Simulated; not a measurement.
Relaxed-ion elastic tensor of CdO (rock salt, Fm-3m) in GPa (Voigt order), the unnamed program at the PBE level (PAW); density 7.87 g/cm³, 13.55 Å³ per atom.

```
 179  99.2  99.2   0.0   0.0   0.0
99.2   179  99.2   0.0   0.0   0.0
99.2  99.2   179   0.0   0.0   0.0
 0.0   0.0   0.0  47.2   0.0   0.0
 0.0   0.0   0.0   0.0  47.2   0.0
 0.0   0.0   0.0   0.0   0.0  47.2
```

Q: Is the crystal mechanically stable?

A: Yes: the smallest eigenvalue of C is 47.2 GPa.

Q: Work out the Voigt, Reuss and Hill averages.

A: K_V = 126, K_R = 126, K_H = 126; G_V = 44.4, G_R = 44.1, G_H = 44.2 GPa.

Q: Give Young's modulus, Poisson's ratio, Pugh's ratio and the universal anisotropy index.

A: E = 9KG/(3K + G) = 119 GPa; ν = 0.34; K/G = 2.85 (ductile by the Pugh limit of 1.75); A_U = 5G_V/G_R + K_V/K_R − 6 = 0.03.

Q: Estimate the sound speeds and the Debye temperature.

A: v_l = √((K + 4G/3)/ρ) = 4850 m/s, v_t = √(G/ρ) = 2370 m/s, mean 2660 m/s; Θ = (h/k)(3n/4πV)^(1/3) v_m = 333 K.

Q: Give the Zener ratio and Young's modulus along [100], [110] and [111].

A: A = 2C44/(C11 − C12) = 1.18; 1/E = S11 − 2(S11 − S12 − S44/2)Γ with Γ = 0, 1/4, 1/3 gives 109, 121, 126 GPa.

Q: Solve the Christoffel equation for the three sound speeds along [100], [110], [111].

A: Eigenvalues of C_ijkl n_j n_l equal ρv². In km/s, slowest first: [100] 2.45, 2.45, 4.78; [110] 2.26, 2.45, 4.87; [111] 2.32, 2.32, 4.90.

The PBE relaxation kept the symmetry of its start; of distortions, only those at the zone centre were tested. The volume moved by 25 % from the start of the relaxation. The measured gap is 0.84 eV (lower of two indirect gaps; 0 K or low temperature; 100 K; as given in E. Menéndez-Proupin, G. Gutiérrez, E. Palmero et al., Physical Review B (2004), arXiv:cond-mat/0405700), which this level misses. As this level gives no gap, shear constants depend on the k-mesh and smearing (Fermi–Dirac, 0.1 eV here).

Potentials: the later of the program's two PAW sets.
